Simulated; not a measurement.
# Si₂H₆ (singlet): correlated methods under varied settings at distance Si1–H5 along a hydrogen transfer = 1.859 Å

Aim: run Si₂H₆ (singlet) at one geometry under a spread of methods and options, and see what each costs and gives.

Program: an electronic-structure code, Gaussian basis. Level of theory: the settings change from run to run. These are calculated values, not measurements.

5 further runs of the same task are left out: 4 that didn't finish, 1 set aside as unsound or not needed.

## 1. What is computed

The geometry derives from fragments relaxed apart (PBE0/def2-TZVP) and kept rigid, so it is no stationary point. A hydrogen atom is moved between rigid fragments.

8 atoms, charge 0, spin multiplicity 1.

Atoms are counted from 1 here; the program's logs count them from 0.

Bond lengths: Si1–H2 1.485 Å, Si1–H3 1.485 Å, Si1–H4 1.485 Å, H5–Si6 1.440 Å, Si6–H7 1.526 Å, Si6–H8 1.526 Å. Angles: H2–Si1–H3 109.5°, H2–Si1–H4 109.5°, H3–Si1–H4 109.5°, H5–Si6–H7 113.7°, H5–Si6–H8 113.7°, H7–Si6–H8 91.2°.

## 2. CCSD on UHF/STO-3G

File in.yaml:

```yaml
crystal:
  periodic: [false, false, false]
  atoms:
    - {symbol: Si, position_ang: [-1.621956, 0.028327, 0.000000]}
    - {symbol: H, position_ang: [-2.116828, 1.428035, 0.000001]}
    - {symbol: H, position_ang: [-2.116827, -0.671527, 1.212183]}
    - {symbol: H, position_ang: [-2.116828, -0.671527, -1.212182]}
    - {symbol: H, position_ang: [0.237044, 0.028327, 0.000000]}
    - {symbol: Si, position_ang: [1.677044, 0.028327, 0.000000]}
    - {symbol: H, position_ang: [2.289225, -0.845957, 1.090012]}
    - {symbol: H, position_ang: [2.289224, -0.845957, -1.090013]}
basis:
  gaussian: {orbitals: STO-3G}
magnetization: {spin_polarized: true, initial_magnetization: 0}
correlation: {method: ccsd, electrons: outside_noble_gas}
scf: {omitted_lower_state_checks: [cluster_reference]}
```

On the command line:

```bash
dft run in.yaml --threads 1 --pin off --events-out ev --progress --plain --max-ram 2393MiB
```

The log of the run, shortened:

```text
Functional definition: HF
  name "HF"
  cite "Fock, Z. Phys. 61, 126 (1930) doi:10.1007/BF01340294"
  parent pbe
[...]
262 factors; integrals over basis functions are off by at most 4.9e-5 eV
[...]
mean field -15633.44516815 eV, -574.5185131997 hartree, gradient 2.4e-6 eV, S^2 0.831050; 5 other end points of the search recorded, 0 dependent functions left out
10 core orbitals not correlated: weight in the atoms' cores, before any rotation towards them, 1.000 or more for the frozen orbitals, at most 0.000 for the correlated occupied ones
reference -15633.44516815 eV, -574.5185131997 hartree; 7, 7 occupied and 7, 7 virtual orbitals, 262 factors
second order -2.04677683 eV of doubles, -0.00000000 eV of singles
cycle   1  -2.71943389 eV  change   -6.7e-1 eV  update   7.4e-2
[...]
cycle  14  -3.26554541 eV  change    3.3e-6 eV  update   7.2e-6
Total energy: -15636.71071356 eV, -574.6385197801 hartree
Checks for a lower state left out: cluster_reference
```

Wall time 1.9 s (1 thread of AMD EPYC 7R43, shared host).

From the report: ⟨S²⟩ of the determinant 0.831 (pure singlet: 0.00); correlation -3.2655 eV; T1 0.054; largest double amplitude 0.31. The determinant is far from a pure spin state, so its energy mixes those of several spin states (harmless only where they are near-degenerate, as at dissociation).

## 3. CCSD(T) on RHF/cc-pVDZ

in.yaml, as its differences from that of step 2:

```diff
@@ -12,5 +12,5 @@
 basis:
-  gaussian: {orbitals: STO-3G}
-magnetization: {spin_polarized: true, initial_magnetization: 0}
-correlation: {method: ccsd, electrons: outside_noble_gas}
+  gaussian: {orbitals: cc-pVDZ}
+magnetization: {spin_polarized: false}
+correlation: {method: ccsd_t, electrons: valence}
 scf: {omitted_lower_state_checks: [cluster_reference]}
```

Launched as before.

The log of the run, shortened:

```text
Functional definition: HF
  name "HF"
  cite "Fock, Z. Phys. 61, 126 (1930) doi:10.1007/BF01340294"
  parent pbe
[...]
622 factors; integrals over basis functions are off by at most 1.3e-3 eV
[...]
mean field -15815.04846037 eV, -581.1923110937 hartree, gradient 2.5e-6 eV, S^2 0.000000; 1 other end points of the search recorded, 0 dependent functions left out; unrestricted orbitals would lower it
10 core orbitals not correlated: weight in the atoms' cores, before any rotation towards them, 1.000 or more for the frozen orbitals, at most 0.000 for the correlated occupied ones
reference -15815.04846037 eV, -581.1923110937 hartree; 7, 7 occupied and 49, 49 virtual orbitals, 622 factors
second order -6.15445913 eV of doubles, -0.00000000 eV of singles
cycle   1  -7.21388983 eV  change    -1.1e0 eV  update   9.8e-2
[...]
cycle  12  -7.69703499 eV  change   -3.1e-6 eV  update   5.5e-6
perturbative correction -0.25747494 eV, -0.0094620295 hartree
Total energy: -15823.00297030 eV, -581.4846339418 hartree
Checks for a lower state left out: cluster_reference
```

Run time: 3.4 s. Hardware: 1 thread of AMD EPYC 7R43, shared host.

From the report: correlation -7.9545 eV; T1 0.032; largest double amplitude 0.18.

## 4. CASSCF(2,7)/6-31G

in.yaml, as its differences from that of step 3:

```diff
@@ -12,5 +12,3 @@
 basis:
-  gaussian: {orbitals: cc-pVDZ}
-magnetization: {spin_polarized: false}
-correlation: {method: ccsd_t, electrons: valence}
-scf: {omitted_lower_state_checks: [cluster_reference]}
+  gaussian: {orbitals: 6-31G}
+correlation: {active_space: {window: {electrons: 2, orbitals: 7}}}
```

Same command.

The log of the run:

```text
Functional definition: HF
  name "HF"
  cite "Fock, Z. Phys. 61, 126 (1930) doi:10.1007/BF01340294"
  parent pbe
  exchange = exact_x
  correlation = 0
472 factors; integrals over basis functions are off by at most 1.8e-4 eV
mean field evaluation 1: about -15811.0724 eV, gradient 1.2e1 eV
mean field evaluation 2: about -15811.0766 eV, gradient 1.2e1 eV
mean field evaluation 4: about -15811.9470 eV, gradient 1.1e0 eV
mean field evaluation 8: about -15811.9555 eV, gradient 2.0e-6 eV
mean field evaluation 16: about -15811.6507 eV, gradient 4.0e0 eV
mean field -15811.95554880 eV, -581.0786486899 hartree, gradient 2.1e-6 eV, S^2 0.000000; 1 other end points of the search recorded, 0 dependent functions left out
reference -15811.95554880 eV, -581.0786486899 hartree; 17, 17 occupied and 21, 21 virtual orbitals, 472 factors
state -15812.71955088 eV, -581.1067252484 hartree
Total energy: -15812.71955088 eV, -581.1067252484 hartree
```

Run time: 5.5 s. Hardware: 1 thread of AMD EPYC 7R43, shared host.

From the report: 49 determinants; active occupations 1.80, 0.20, 0.00, 0.00, 0.00, 0.00, 0.00.

## 5. CCSD(T)/cc-pVDZ

in.yaml, as its differences from that of step 4:

```diff
@@ -12,3 +12,6 @@
 basis:
-  gaussian: {orbitals: 6-31G}
-correlation: {active_space: {window: {electrons: 2, orbitals: 7}}}
+  gaussian: {orbitals: cc-pVDZ}
+magnetization: {spin_polarized: false}
+hamiltonian: {xc: {name: B3LYP}}
+correlation: {method: ccsd_t, electrons: all}
+output: {forces: true}
```

The command is unchanged.

The log of the run, shortened:

```text
Functional definition: B3LYP
  name "B3LYP"
  cite "Stephens, Devlin, Chabalowski & Frisch, J. Phys. Chem. 98, 11623 (1994) doi:10.1021/j100096a001"
  cite "Becke, Phys. Rev. A 38, 3098 (1988) doi:10.1103/PhysRevA.38.3098"
  cite "Lee, Yang & Parr, Phys. Rev. B 37, 785 (1988) doi:10.1103/PhysRevB.37.785"
  cite "Vosko, Wilk & Nusair, Can. J. Phys. 58, 1200 (1980) doi:10.1139/p80-159"
[...]
622 factors; integrals over basis functions are off by at most 1.3e-3 eV
[...]
mean field -15850.39054415 eV, -582.4911087169 hartree, gradient 2.7e-6 eV, S^2 0.000000; 0 other end points of the search recorded, 0 dependent functions left out; unrestricted orbitals would lower it
reference -15814.57195300 eV, -581.1747997711 hartree; 17, 17 occupied and 49, 49 virtual orbitals, 622 factors
second order -6.97789258 eV of doubles, -0.35885966 eV of singles
cycle   1  -8.11755079 eV  change   -7.9e-1 eV  update   8.8e-2
[...]
cycle  12  -8.51648761 eV  change   -2.1e-6 eV  update   4.4e-6
perturbative correction -0.29347953 eV, -0.0107851737 hartree
[...]
Total energy: -15823.38192015 eV, -581.4985600920 hartree
Atom 0 at    -1.621956     0.028327     0.000000 Å, force     0.028557    -0.847051     0.000000 eV/Å
Atom 1 at    -2.116828     1.428035     0.000001 Å, force     0.363697     0.211630    -0.000000 eV/Å
Atom 2 at    -2.116827    -0.671527     1.212183 Å, force     0.019793    -0.041441     0.146207 eV/Å
Atom 3 at    -2.116828    -0.671527    -1.212182 Å, force     0.019793    -0.041441    -0.146207 eV/Å
Atom 4 at     0.237044     0.028327     0.000000 Å, force    -3.813260     0.545867     0.000000 eV/Å
Atom 5 at     1.677044     0.028327     0.000000 Å, force     4.537288     0.218160    -0.000000 eV/Å
Atom 6 at     2.289225    -0.845957     1.090012 Å, force    -0.577934    -0.022863     0.236631 eV/Å
Atom 7 at     2.289224    -0.845957    -1.090013 Å, force    -0.577934    -0.022863    -0.236631 eV/Å
Dipole moment:    -0.396902     0.058537    -0.000000 e Å
```

It took 37 s on 1 thread of AMD EPYC 7R43, shared host; peak memory 0.29 GiB.

From the report: correlation -8.8100 eV; T1 0.009; largest double amplitude 0.18. The orbitals are Kohn-Sham ones, so correlation energy and T1 don't compare with those on Hartree-Fock orbitals.

## 6. The runs in one table

```csv
level,correlated,functions,energy (eV),time
CCSD on UHF/STO-3G,outside noble gas,24,-15636.7107,1.9 s
CCSD(T) on RHF/cc-pVDZ,valence,66,-15823.0030,3.4 s
"CASSCF(2,7)/6-31G",,38,-15812.7196,5.5 s
CCSD(T)/cc-pVDZ (on B3LYP orbitals),all,66,-15823.3819,37 s
```

## 7. Outcome

| quantity | value |
| --- | --- |
| runs | 4 |
| quickest | CCSD on UHF/STO-3G, 1.9 s |
| slowest | CCSD(T)/cc-pVDZ (on B3LYP orbitals), 37 s |

**Reading.** Total energies in different bases, with other cores or another treatment of relativity can't be set against each other. CCSD(T)/cc-pVDZ (on B3LYP orbitals) took 19 times as long as CCSD on UHF/STO-3G; the jobs differ in more than the method.
